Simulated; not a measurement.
According to the unnamed program at the r²SCAN level (PAW), AlRu in the CsCl type structure (Pm-3m) relaxes to a = 2.983 Å. Its formation energy from the elements is -69 kJ/mol of atoms, with no fitted shifts.

Electronic character: metallic (no gap). Gap from r²SCAN with spin–orbit coupling: none (metallic).

The bulk modulus is 220 GPa. The relaxed-ion elastic constants in GPa are C11 = 348, C12 = 157, C44 = 136. The elastic constants imply a Debye temperature near 537 K. The phonon dispersion is stable (no imaginary branch). The highest mode at Γ lies at 323 cm⁻¹. Bader charges are Al +2.07, Ru -2.07 e.

Measured, for comparison: ΔH_f (eV/atom) -0.64 [room temperature; 298 K; as given in Amanda Wang, Ryan Kingsbury, Matthew McDermott et al., Scientific Reports (2021), doi:10.1038/s41598-021-94550-5] against -0.71. The calculation is for a static lattice.

Symmetry was held in the r²SCAN relaxation. No spin polarisation was allowed. As this level gives no gap, shear constants depend on the k-mesh and smearing (Fermi–Dirac, 0.1 eV here). As this level gives no gap, phonon frequencies hold no LO–TO term and depend on the k-mesh and smearing (Fermi–Dirac, 0.1 eV here). The references for the formation energy are fcc Al and hcp Ru, computed at the same level. Spin–orbit coupling is left out wherever it is not named.

Potentials: the later of the program's two PAW sets.
